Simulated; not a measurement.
**1T (CdI2-type) ZrS2**

Computed with LDA (plane waves, PAW).

Run with plane-wave cutoff 500 eV, 12×12×6 k mesh (along the axes of the cell as run), gaussian smearing 0.02 eV, scalar-relativistic PAW data made under PBE.

Cell (relaxed at this level):

Space group P-3m1 (No. 164); a = b = 3.595 Å, c = 5.653 Å, α = β = 90.00°, γ = 120.00°

```csv
atom,site,symmetry,x,y,z
Zr,1a,-3m.,0.0000,0.0000,0.0000
S,2d,3m.,0.3333,0.6667,0.2568
```

```
Quantity                               Result
------------------------------  -------------
volume per atom                 21.09 Å³/atom
equilibrium lattice constant a        3.595 Å
c axis length                         5.653 Å
```

Measured, for comparison: lattice constant a 3.662 Å (temperature not stated, no zero-point or thermal correction; as tabulated in Björkman (2014), arXiv:1406.2436); lattice parameter c 5.805 Å (temperature not stated, zero-point anharmonic expansion removed (computed with revB86b-DF2); no thermal correction; as tabulated in Björkman (2014), arXiv:1406.2436). Computed (rounded) less measured: lattice constant a -1.8 %, lattice parameter c -2.6 %. A static lattice is as a rule a little smaller and stiffer than an uncorrected measurement, which narrows the difference in the lattice constant a and would widen misses of the other sign.

Static lattice: no zero-point or thermal effects.

The result took around 50 core-seconds (rough).
